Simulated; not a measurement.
We consider CdCl2 (R-3m, No. 166), described by r²SCAN0 (plane waves, PAW).

Run with plane-wave cutoff 520 eV, 8×8×8 k mesh, Fermi–Dirac smearing 0.01 eV, scalar-relativistic PAW data made under PBE.

Cell (measured lattice):

```
CELL_PARAMETERS angstrom
      1.92500     1.11140     5.82000
     -1.92500     1.11140     5.82000
      0.00000    -2.22280     5.82000
ATOMIC_POSITIONS crystal
  Cd 0.00000 0.00000 0.00000
  Cl 0.25000 0.25000 0.25000
  Cl 0.75000 0.75000 0.75000
```

What does this level give for the band gap and smallest direct gap on the k points sampled?


* **band gap**: 5.92 eV (on the SCF k mesh)
* **smallest direct gap on the k points sampled**: 6.10 eV

Measured, for comparison: band gap 5.7 eV (temperature not stated, no zero-point or thermal correction, compiled measured gap; kind and temperature not stated; as tabulated in Kothakonda et al. (2022), arXiv:2208.02841).

Note: cell and atoms aren't relaxed at this level (largest force component 0.31 eV/Å, pressure -0.7 GPa).

Spin–orbit coupling is not included.

Computed values are for the static lattice.

The program is a quantum-chemistry and plane-wave code.
